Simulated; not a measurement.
# AlNH (quartet): correlated methods under varied settings at scale of all distances = 1.103

What do other methods and options give for AlNH (quartet) at this geometry, and how long do they take?

Program: an electronic-structure code, Gaussian basis. Level of theory: the settings change from run to run. These are calculated values, not measurements.

19 further runs of the same task are left out: 3 for a known fault of the program, 11 that didn't finish, 5 set aside as unsound or not needed.

### 1 What is computed

The geometry derives from a PBE0/def2-TZVP stationary point (not a proven minimum). All distances are scaled together.

3 atoms, charge 0, spin multiplicity 4.

Atoms are counted from 1 here; the program's logs count them from 0.

Bond lengths: Al1–N2 2.106 Å, N2–H3 1.134 Å. Angles: Al1–N2–H3 108.4°.

### 2 MP2 on ROHF/def2-SVP

The input, in.yaml:

```yaml
crystal:
  periodic: [false, false, false]
  atoms:
    - {symbol: Al, position_ang: [0.000000, -0.035171, 0.761012]}
    - {symbol: N, position_ang: [0.000000, 0.133324, -1.337831]}
    - {symbol: H, position_ang: [0.000000, -0.911215, -1.780538]}
basis:
  gaussian: {orbitals: def2-SVP}
magnetization: {spin_polarized: false, initial_magnetization: 3}
correlation: {method: mp2, electrons: valence}
accuracy: high
```

Command:

```sh
> dft run in.yaml --threads 1 --pin off --events-out ev --progress --plain --max-ram 2393MiB
```

Standard output:

```text
Functional definition: HF
  name "HF"
  cite "Fock, Z. Phys. 61, 126 (1930) doi:10.1007/BF01340294"
  parent pbe
  exchange = exact_x
  correlation = 0
703 factors; integrals over basis functions are off by at most 3.9e-9 eV
mean field evaluation 1: about -8072.3267 eV, gradient 1.1e1 eV
mean field evaluation 2: about -8072.3286 eV, gradient 1.1e1 eV
mean field evaluation 4: about -8072.8960 eV, gradient 3.2e0 eV
mean field evaluation 8: about -8072.9445 eV, gradient 5.0e-1 eV
mean field evaluation 16: about -8073.0185 eV, gradient 3.7e-3 eV
mean field evaluation 32: about -8072.9049 eV, gradient 2.5e-1 eV
mean field evaluation 64: about -8073.0184 eV, gradient 5.9e-2 eV
mean field evaluation 96: about -8072.9787 eV, gradient 3.0e-2 eV
mean field -8073.01853358 eV, -296.6779590205 hartree, gradient 2.4e-8 eV, S^2 3.750000; 11 other end points of the search recorded, 0 dependent functions left out
mean field evaluation 128: about -8073.3877 eV, gradient 2.6e-4 eV
mean field evaluation 160: about -8073.3892 eV, gradient 3.4e-3 eV
mean field evaluation 192: about -8073.3817 eV, gradient 3.9e-2 eV
6 core orbitals not correlated: weight in the atoms' cores, before any rotation towards them, 1.000 or more for the frozen orbitals, at most 0.000 for the correlated occupied ones
reference -8073.01853358 eV, -296.6779590205 hartree; 6, 3 occupied and 25, 28 virtual orbitals, 703 factors
second order -4.57199921 eV of doubles, -0.12020904 eV of singles
Total energy: -8077.71074183 eV, -296.8503944934 hartree
```

Run time: 1.4 s. Hardware: 1 thread of Arm Neoverse V2, shared host.

### 3 CISD/6-31G

Edit in.yaml of step 2 so:

```diff
@@ -7,5 +7,6 @@
 basis:
-  gaussian: {orbitals: def2-SVP}
+  gaussian: {orbitals: 6-31G}
 magnetization: {spin_polarized: false, initial_magnetization: 3}
-correlation: {method: mp2, electrons: valence}
-accuracy: high
+correlation: {active_space: {ras: {orbitals: [3, 3, 12], electrons: 9, max_holes: 2, max_particles: 2}, fixed_orbitals: true}}
+scf: {lower_state_search: off}
+output: {forces: true}
```

The command is unchanged.

Standard output, shortened:

```text
Functional definition: HF
  name "HF"
  cite "Fock, Z. Phys. 61, 126 (1930) doi:10.1007/BF01340294"
  parent pbe
[...]
302 factors; integrals over basis functions are off by at most 2.6e-4 eV
[...]
mean field -8075.44801281 eV, -296.7672407354 hartree, gradient 3.8e-6 eV, S^2 3.750000; 0 other end points of the search recorded, 0 dependent functions left out
reference -8075.44801281 eV, -296.7672407354 hartree; 12, 9 occupied and 12, 15 virtual orbitals, 302 factors
state -8078.73327248 eV, -296.8879718015 hartree
[...]
Total energy: -8078.73327248 eV, -296.8879718015 hartree
Atom 0 at     0.000000    -0.035171     0.761012 Å, force    -0.000000    -0.024490     0.090840 eV/Å
Atom 1 at     0.000000     0.133324    -1.337831 Å, force    -0.000000    -2.187430    -1.062874 eV/Å
Atom 2 at     0.000000    -0.911215    -1.780538 Å, force     0.000000     2.211920     0.972034 eV/Å
Dipole moment:    -0.000000    -0.214664     0.009390 e Å
Checks for a lower state left out: starts, cluster_reference, orbital_swaps, neighbouring_geometries, increment
```

Run time: 0.78 s. Hardware: 1 thread of Arm Neoverse V2, shared host.

From the report: 9,322 determinants.

### 4 MP2 on UHF/STO-3G

The input, in.yaml:

```yaml
crystal:
  periodic: [false, false, false]
  atoms:
    - {symbol: Al, position_ang: [0.000000, -0.035171, 0.761012]}
    - {symbol: N, position_ang: [0.000000, 0.133324, -1.337831]}
    - {symbol: H, position_ang: [0.000000, -0.911215, -1.780538]}
basis:
  gaussian: {orbitals: STO-3G}
magnetization: {spin_polarized: true, initial_magnetization: 3}
correlation: {method: mp2, electrons: outside_noble_gas}
accuracy: high
```

The command is unchanged.

Standard output:

```text
Functional definition: HF
  name "HF"
  cite "Fock, Z. Phys. 61, 126 (1930) doi:10.1007/BF01340294"
  parent pbe
  exchange = exact_x
  correlation = 0
243 factors; integrals over basis functions are off by at most 1.2e-8 eV
mean field evaluation 1: about -7975.3573 eV, gradient 6.5e0 eV
mean field evaluation 2: about -7975.4007 eV, gradient 6.5e0 eV
mean field evaluation 4: about -7976.2863 eV, gradient 1.3e0 eV
mean field evaluation 8: about -7976.3669 eV, gradient 8.8e-2 eV
mean field evaluation 16: about -7976.3675 eV, gradient 1.9e-8 eV
mean field evaluation 32: about -7976.3670 eV, gradient 3.0e-2 eV
mean field -7976.36749155 eV, -293.1260987384 hartree, gradient 1.9e-8 eV, S^2 3.815573; 7 other end points of the search recorded, 0 dependent functions left out
6 core orbitals not correlated: weight in the atoms' cores, before any rotation towards them, 1.000 or more for the frozen orbitals, at most 0.000 for the correlated occupied ones
reference -7976.36749155 eV, -293.1260987384 hartree; 6, 3 occupied and 3, 6 virtual orbitals, 243 factors
second order -1.03349237 eV of doubles, -0.00000000 eV of singles
Total energy: -7977.40098392 eV, -293.1640788824 hartree
```

It took 0.15 s on 1 thread of Arm Neoverse V2, shared host.

From the report: ⟨S²⟩ of the determinant 3.816 (pure quartet: 3.75).

### 5 MRCISD+Q(3,5)/STO-3G

The input, in.yaml:

```yaml
crystal:
  periodic: [false, false, false]
  atoms:
    - {symbol: Al, position_ang: [0.000000, -0.035171, 0.761012]}
    - {symbol: N, position_ang: [0.000000, 0.133324, -1.337831]}
    - {symbol: H, position_ang: [0.000000, -0.911215, -1.780538]}
basis:
  gaussian: {orbitals: STO-3G, point_charges: [{charge: 1.00, position_ang: [2.625, 0.063, 0.758]}]}
magnetization: {spin_polarized: false, initial_magnetization: 3}
correlation: {method: fic_mrcisd_q, electrons: outside_noble_gas, active_space: {window: {electrons: 3, orbitals: 5}, states: [{multiplicity: 4, weights: [1, 1, 1]}]}}
```

Launched as before.

Standard output, shortened:

```text
Functional definition: HF
  name "HF"
  cite "Fock, Z. Phys. 61, 126 (1930) doi:10.1007/BF01340294"
  parent pbe
[...]
236 factors; integrals over basis functions are off by at most 3.0e-8 eV
[...]
mean field -7976.52239751 eV, -293.1317914273 hartree, gradient 4.8e-6 eV, S^2 3.750000; 4 other end points of the search recorded, 0 dependent functions left out
reference -7976.52239751 eV, -293.1317914273 hartree; 12, 9 occupied and 3, 6 virtual orbitals, 236 factors
state -7976.48799147 eV, -293.1305270287 hartree
state -7975.94067940 eV, -293.1104136811 hartree
state -7972.76641541 eV, -292.9937616311 hartree
contracted CI cycle   1: correlation 0.00000000 eV, 0.0000000000 hartree, residual 7.48e0 eV
contracted CI cycle   2: correlation -1.67226711 eV, -0.0614546827 hartree, residual 2.04e0 eV
contracted CI cycle   3: correlation -1.81103108 eV, -0.0665541645 hartree, residual 6.58e-1 eV
[...]
contracted CI cycle   8: correlation -1.76651258 eV, -0.0649181401 hartree, residual 8.91e-2 eV
contracted CI cycle   9: correlation -1.76681050 eV, -0.0649290884 hartree, residual 5.09e-2 eV
contracted CI cycle  10: correlation -1.76691175 eV, -0.0649328091 hartree, residual 2.27e-2 eV
contracted CI cycle  11: correlation -1.76693402 eV, -0.0649336276 hartree, residual 1.02e-2 eV
contracted CI cycle  12: correlation -1.76694382 eV, -0.0649339875 hartree, residual 1.05e-2 eV
contracted CI cycle  13: correlation -1.76695054 eV, -0.0649342346 hartree, residual 6.01e-3 eV
contracted CI cycle  14: correlation -1.76695256 eV, -0.0649343088 hartree, residual 3.29e-3 eV
contracted CI cycle  15: correlation -1.76695307 eV, -0.0649343275 hartree, residual 1.86e-3 eV
contracted CI cycle  16: correlation -1.76695320 eV, -0.0649343324 hartree, residual 8.90e-4 eV
state -7972.76641541 eV, -292.9937616311 hartree; corrected -7974.72624828 eV, -293.0657841606 hartree
Total energy: -7977.05228667 eV, -293.1512644948 hartree
```

Run time: 0.33 s. Hardware: 1 thread of Arm Neoverse V2, shared host.

From the report: 10 determinants; active occupations (of the averaged states) 1.00, 1.00, 0.33, 0.33, 0.33.

### 6 CISD/6-31G

The input, in.yaml:

```yaml
crystal:
  periodic: [false, false, false]
  atoms:
    - {symbol: Al, position_ang: [0.000000, -0.035171, 0.761012]}
    - {symbol: N, position_ang: [0.000000, 0.133324, -1.337831]}
    - {symbol: H, position_ang: [0.000000, -0.911215, -1.780538]}
basis:
  gaussian: {orbitals: 6-31G}
magnetization: {spin_polarized: false, initial_magnetization: 3}
correlation: {active_space: {ras: {orbitals: [3, 3, 12], electrons: 9, max_holes: 2, max_particles: 2}, fixed_orbitals: true}}
scf: {lower_state_search: full}
```

Same command.

Standard output, shortened:

```text
Functional definition: HF
  name "HF"
  cite "Fock, Z. Phys. 61, 126 (1930) doi:10.1007/BF01340294"
  parent pbe
[...]
302 factors; integrals over basis functions are off by at most 2.6e-4 eV
[...]
mean field -8075.44801281 eV, -296.7672407354 hartree, gradient 3.8e-6 eV, S^2 3.750000; 24 other end points of the search recorded, 0 dependent functions left out
reference -8075.44801281 eV, -296.7672407354 hartree; 12, 9 occupied and 12, 15 virtual orbitals, 302 factors
state -8078.73327244 eV, -296.8879718002 hartree
Total energy: -8078.73327244 eV, -296.8879718002 hartree
```

Wall time 1.1 s (1 thread of Arm Neoverse V2, shared host).

From the report: 9,322 determinants.

### 7 BCCD on ROHF/6-31G

Edit in.yaml of step 6 so:

```diff
@@ -9,3 +9,4 @@
 magnetization: {spin_polarized: false, initial_magnetization: 3}
-correlation: {active_space: {ras: {orbitals: [3, 3, 12], electrons: 9, max_holes: 2, max_particles: 2}, fixed_orbitals: true}}
-scf: {lower_state_search: full}
+correlation: {method: bccd, electrons: outside_noble_gas}
+accuracy: high
+scf: {lower_state_search: off}
```

Launched as before.

Standard output, shortened:

```text
Functional definition: HF
  name "HF"
  cite "Fock, Z. Phys. 61, 126 (1930) doi:10.1007/BF01340294"
  parent pbe
[...]
539 factors; integrals over basis functions are off by at most 3.9e-9 eV
[...]
mean field -8075.44809096 eV, -296.7672436074 hartree, gradient 9.1e-8 eV, S^2 3.750000; 0 other end points of the search recorded, 0 dependent functions left out
6 core orbitals not correlated: weight in the atoms' cores, before any rotation towards them, 1.000 or more for the frozen orbitals, at most 0.000 for the correlated occupied ones
reference -8075.44809096 eV, -296.7672436074 hartree; 6, 3 occupied and 12, 15 virtual orbitals, 539 factors
second order -2.54196060 eV of doubles, -0.12570429 eV of singles
cycle   1  -3.14279427 eV  change   -4.7e-1 eV  update   9.8e-2
[...]
cycle  31  -3.52852560 eV  change   2.5e-11 eV  update  3.1e-10
Total energy: -8078.97661656 eV, -296.8969145315 hartree
Checks for a lower state left out: stability, starts, cluster_reference, orbital_swaps, neighbouring_geometries, increment
```

Run time: 0.57 s. Hardware: 1 thread of Arm Neoverse V2, shared host.

From the report: correlation -3.5285 eV; largest double amplitude 0.08.

### 8 BCCD(T) on UHF/6-31G

The input, in.yaml:

```yaml
crystal:
  periodic: [false, false, false]
  atoms:
    - {symbol: Al, position_ang: [0.000000, -0.035171, 0.761012]}
    - {symbol: N, position_ang: [0.000000, 0.133324, -1.337831]}
    - {symbol: H, position_ang: [0.000000, -0.911215, -1.780538]}
basis:
  gaussian: {orbitals: 6-31G}
magnetization: {spin_polarized: true, initial_magnetization: 3}
correlation: {method: bccd_t, electrons: all, diis_vectors: 4}
output: {forces: true}
```

Launched as before.

Standard output, shortened:

```text
Functional definition: HF
  name "HF"
  cite "Fock, Z. Phys. 61, 126 (1930) doi:10.1007/BF01340294"
  parent pbe
[...]
302 factors; integrals over basis functions are off by at most 2.6e-4 eV
[...]
mean field -8075.77301645 eV, -296.7791843991 hartree, gradient 1.2e-9 eV, S^2 3.827607; 18 other end points of the search recorded, 0 dependent functions left out
determinant -8075.77301645 eV, -296.7791843991 hartree, with singles and doubles -8079.11191867 eV, -296.9018867923 hartree
determinant -8075.77297473 eV, -296.7791828657 hartree, with singles and doubles -8079.11411203 eV, -296.9019673968 hartree
determinant -8075.76097373 eV, -296.7787418371 hartree, with singles and doubles -8079.05968348 eV, -296.8999671846 hartree
determinant -8074.14195019 eV, -296.7192438196 hartree, with singles and doubles -8077.59649912 eV, -296.8461961512 hartree
[...]
determinant -8075.77297473 eV, -296.7791828657 hartree, with singles and doubles -8079.11639098 eV, -296.9020511469 hartree
determinant -8075.76097373 eV, -296.7787418371 hartree, with singles and doubles -8079.06598241 eV, -296.9001986660 hartree
reference -8075.77297473 eV, -296.7791828657 hartree; 12, 9 occupied and 12, 15 virtual orbitals, 302 factors
second order -2.62708904 eV of doubles, -0.00000000 eV of singles
cycle   1  -3.32409234 eV  change    1.9e-2 eV  update   1.5e-2
[...]
cycle  15  -3.31777183 eV  change    8.5e-7 eV  update   1.4e-6
perturbative correction -0.09237757 eV, -0.0033948131 hartree
[...]
Total energy: -8079.18312413 eV, -296.9045035448 hartree
Atom 0 at     0.000000    -0.035171     0.761012 Å, force     0.000000    -0.011989     0.063497 eV/Å
Atom 1 at     0.000000     0.133324    -1.337831 Å, force    -0.000000    -1.965999    -0.915675 eV/Å
Atom 2 at     0.000000    -0.911215    -1.780538 Å, force    -0.000000     1.977988     0.852178 eV/Å
Dipole moment:    -0.000000    -0.226430     0.008708 e Å
```

It took 4.7 s on 1 thread of Arm Neoverse V2, shared host.

From the report: ⟨S²⟩ of the determinant 3.826 (pure quartet: 3.75); correlation -3.4101 eV; largest double amplitude 0.08.

### 9 CCSDT on ROHF/6-31G

Edit in.yaml of step 8 so:

```diff
@@ -8,4 +8,3 @@
   gaussian: {orbitals: 6-31G}
-magnetization: {spin_polarized: true, initial_magnetization: 3}
-correlation: {method: bccd_t, electrons: all, diis_vectors: 4}
-output: {forces: true}
+magnetization: {spin_polarized: false, initial_magnetization: 3}
+correlation: {method: ccsdt, electrons: outside_noble_gas}
```

The command is unchanged.

Standard output, shortened:

```text
Functional definition: HF
  name "HF"
  cite "Fock, Z. Phys. 61, 126 (1930) doi:10.1007/BF01340294"
  parent pbe
[...]
515 factors; integrals over basis functions are off by at most 1.6e-7 eV
[...]
mean field -8075.44809091 eV, -296.7672436057 hartree, gradient 4.0e-6 eV, S^2 3.750000; 20 other end points of the search recorded, 0 dependent functions left out
[...]
determinant -8075.44809091 eV, -296.7672436057 hartree, with singles and doubles -8079.00067974 eV, -296.8977988370 hartree
determinant -8075.38030197 eV, -296.7647524081 hartree, with singles and doubles -8078.94742746 eV, -296.8958418518 hartree
determinant -8075.36549931 eV, -296.7642084205 hartree, with singles and doubles -8078.97049479 eV, -296.8966895608 hartree
determinant -8075.36306487 eV, -296.7641189563 hartree, with singles and doubles -8078.97813459 eV, -296.8969703182 hartree
[...]
determinant -8075.36549931 eV, -296.7642084205 hartree, with singles and doubles -8078.97278041 eV, -296.8967735558 hartree
determinant -8075.36306487 eV, -296.7641189563 hartree, with singles and doubles -8078.97874293 eV, -296.8969926742 hartree
determinant -8075.33045971 eV, -296.7629207386 hartree, with singles and doubles -8078.92089121 eV, -296.8948666628 hartree
determinant -8075.31727205 eV, -296.7624361012 hartree, with singles and doubles -8078.93147674 eV, -296.8952556736 hartree
6 core orbitals not correlated: weight in the atoms' cores, before any rotation towards them, 1.000 or more for the frozen orbitals, at most 0.000 for the correlated occupied ones
reference -8075.36549931 eV, -296.7642084205 hartree; 6, 3 occupied and 12, 15 virtual orbitals, 515 factors
second order -2.95074014 eV of doubles, -0.10743707 eV of singles
cycle   1  -3.28004335 eV  change   -2.2e-1 eV  update   8.5e-2
[...]
cycle  25  -3.71962156 eV  change    3.5e-7 eV  update   6.5e-7
Total energy: -8079.08512088 eV, -296.9009019916 hartree
```

Wall time 3.5 s (1 thread of Arm Neoverse V2, shared host).

From the report: correlation -3.7196 eV; T1 0.051; largest double amplitude 0.10.

### 10 CCSDTQ on UHF/STO-3G

The input, in.yaml:

```yaml
crystal:
  periodic: [false, false, false]
  atoms:
    - {symbol: Al, position_ang: [0.000000, -0.035171, 0.761012]}
    - {symbol: N, position_ang: [0.000000, 0.133324, -1.337831]}
    - {symbol: H, position_ang: [0.000000, -0.911215, -1.780538]}
basis:
  gaussian: {orbitals: STO-3G}
magnetization: {spin_polarized: true, initial_magnetization: 3}
correlation: {method: ccsdtq, electrons: valence, diis_vectors: 1}
scf: {omitted_lower_state_checks: [cluster_reference]}
```

The command is unchanged.

Standard output, shortened:

```text
Functional definition: HF
  name "HF"
  cite "Fock, Z. Phys. 61, 126 (1930) doi:10.1007/BF01340294"
  parent pbe
[...]
236 factors; integrals over basis functions are off by at most 2.9e-8 eV
[...]
mean field -7976.36749154 eV, -293.1260987381 hartree, gradient 1.6e-6 eV, S^2 3.815573; 7 other end points of the search recorded, 0 dependent functions left out
6 core orbitals not correlated: weight in the atoms' cores, before any rotation towards them, 1.000 or more for the frozen orbitals, at most 0.000 for the correlated occupied ones
reference -7976.36749154 eV, -293.1260987381 hartree; 6, 3 occupied and 3, 6 virtual orbitals, 236 factors
second order -1.03349236 eV of doubles, -0.00000000 eV of singles
cycle   1  -1.38477081 eV  change   -3.5e-1 eV  update   6.5e-2
[...]
cycle  48  -1.74993540 eV  change   -2.3e-7 eV  update   1.1e-6
Total energy: -7978.11742694 eV, -293.1904076778 hartree
Checks for a lower state left out: cluster_reference
```

Run time: 9.5 s. Hardware: 1 thread of Arm Neoverse V2, shared host.

From the report: ⟨S²⟩ of the determinant 3.816 (pure quartet: 3.75); correlation -1.7499 eV; T1 0.020; largest double amplitude 0.12.

### 11 All runs side by side

Where basis and cores are those of an earlier FCI/6-31G run (-8079.0974 eV), and the state is the same kind, the miss against it is given.

```csv
level,correlated,functions,energy (eV),from FCI (meV),time
MP2 on ROHF/def2-SVP,valence,37,-8077.7107,,1.4 s
CISD/6-31G,outside noble gas,24,-8078.7333,364.1,0.78 s
MP2 on UHF/STO-3G,outside noble gas,15,-7977.4010,,0.15 s
"MRCISD+Q(3,5)/STO-3G (mean of several states, beside a point charge)",outside noble gas,15,-7977.0523,,0.33 s
CISD/6-31G,outside noble gas,24,-8078.7333,364.1,1.1 s
BCCD on ROHF/6-31G,outside noble gas,24,-8078.9766,120.7,0.57 s
BCCD(T) on UHF/6-31G,all,24,-8079.1831,,4.7 s
CCSDT on ROHF/6-31G,outside noble gas,24,-8079.0851,12.2,3.5 s
CCSDTQ on UHF/STO-3G,valence,15,-7978.1174,,9.5 s
```

### 12 Summary of results

| quantity | value |
| --- | --- |
| runs | 9 |
| quickest | MP2 on UHF/STO-3G, 0.15 s |
| slowest | CCSDTQ on UHF/STO-3G, 9.5 s |

**Reading.** Total energies in different bases, with other cores or another treatment of relativity can't be set against each other. CCSDTQ on UHF/STO-3G took 64 times as long as MP2 on UHF/STO-3G; the jobs differ in more than the method. Among the correlated runs with a miss given, it spans +12 to +364 meV.
